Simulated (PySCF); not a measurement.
HLi, triplet, at the geometry of the source list (a higher spin typed on purpose: for a closed-shell molecule this is an excited state); R2SCAN/3-21G (PySCF).

Here is a job for PySCF.
```python
from pyscf import gto, scf, dft

mol = gto.Mole()
mol.atom = '''
    Li    0.38270000    0.11610000   -0.55960000
    H    -0.38270000   -0.11610000    0.55960000
'''
mol.basis = '3-21g'
mol.spin = 2
mol.verbose = 4
mol.build()

mf = dft.UKS(mol)
mf.xc = 'r2scan'
mf.grids.radi_method = dft.radi.mura_knowles
mf.kernel()
```

What the program printed (banner, timings and long lists left out):

```
PySCF version 2.14.0

[INPUT] verbose = 4
[INPUT] num. atoms = 2
[INPUT] num. electrons = 4
[INPUT] charge = 0
[INPUT] spin (= nelec alpha-beta = 2S) = 2
[INPUT] symmetry False subgroup None
[INPUT] Mole.unit = angstrom
[INPUT] Symbol           X                Y                Z      unit          X                Y                Z       unit  Magmom
[INPUT]  1 Li     0.382700000000   0.116100000000  -0.559600000000 AA    0.723198187871   0.219397203062  -1.057490739307 Bohr   0.0
[INPUT]  2 H     -0.382700000000  -0.116100000000   0.559600000000 AA   -0.723198187871  -0.219397203062   1.057490739307 Bohr   0.0

nuclear repulsion = 1.15403825391246
number of shells = 7
number of NR pGTOs = 18
number of NR cGTOs = 11
basis = 3-21g
ecp = {}

******** <class 'pyscf.dft.uks.UKS'> ********
method = UKS
initial guess = minao
damping factor = 0
level_shift factor = 0
DIIS = <class 'pyscf.scf.diis.CDIIS'>
diis_start_cycle = 1
diis_space = 8
diis_damp = 0
SCF conv_tol = 1e-09
SCF conv_tol_grad = None
SCF max_cycles = 50
direct_scf = True
direct_scf_tol = 1e-13
number electrons alpha = 3  beta = 1
XC library pyscf.dft.libxc version 7.1.2
    S. Lehtola, C. Steigemann, M. J. T. Oliveira, and M. A. L. Marques,  SoftwareX 7, 1–5 (2018)
XC functionals = r2scan
    J. W. Furness, A. D. Kaplan, J. Ning, J. P. Perdew, and J. Sun,  J. Phys. Chem. Lett. 11, 8208–8215 (2020)
    J. W. Furness, A. D. Kaplan, J. Ning, J. P. Perdew, and J. Sun,  J. Phys. Chem. Lett. 11, 9248–9248 (2020)
    J. W. Furness, A. D. Kaplan, J. Ning, J. P. Perdew, and J. Sun,  J. Phys. Chem. Lett. 11, 8208–8215 (2020)
    J. W. Furness, A. D. Kaplan, J. Ning, J. P. Perdew, and J. Sun,  J. Phys. Chem. Lett. 11, 9248–9248 (2020)
radial grids: Mura-Knowles [JCP 104, 9848 (1996); DOI:10.1063/1.471749] log3 quadrature radial grids
becke partition: Becke, JCP 88, 2547 (1988); DOI:10.1063/1.454033
pruning grids: <function nwchem_prune>
grids dens level: 3
symmetrized grids: False
atomic radii adjust function: <function treutler_atomic_radii_adjust>
small_rho_cutoff = 0
Set gradient conv threshold to 3.16228e-05
tot grids = 21552
init E= -7.8797768075897

cycle= 1 E= -7.86545790284883  delta_E= 0.0143  |g|= 0.0711  |ddm|= 0.743
cycle= 2 E= -7.87256541071828  delta_E= -0.00711  |g|= 0.00559  |ddm|= 0.22
cycle= 3 E= -7.8726106501778  delta_E= -4.52e-05  |g|= 0.000432  |ddm|= 0.021
cycle= 4 E= -7.87261091300513  delta_E= -2.63e-07  |g|= 4.16e-05  |ddm|= 0.00208
cycle= 5 E= -7.87261091679932  delta_E= -3.79e-09  |g|= 2.69e-06  |ddm|= 0.000287
cycle= 6 E= -7.87261091681591  delta_E= -1.66e-11  |g|= 2.43e-07  |ddm|= 2.56e-05
Extra cycle  E= -7.87261091680551  delta_E= 1.04e-11  |g|= 4.23e-08  |ddm|= 2.48e-06
converged SCF energy = -7.87261091680551  <S^2> = 2.0000055  2S+1 = 3.0000037
```
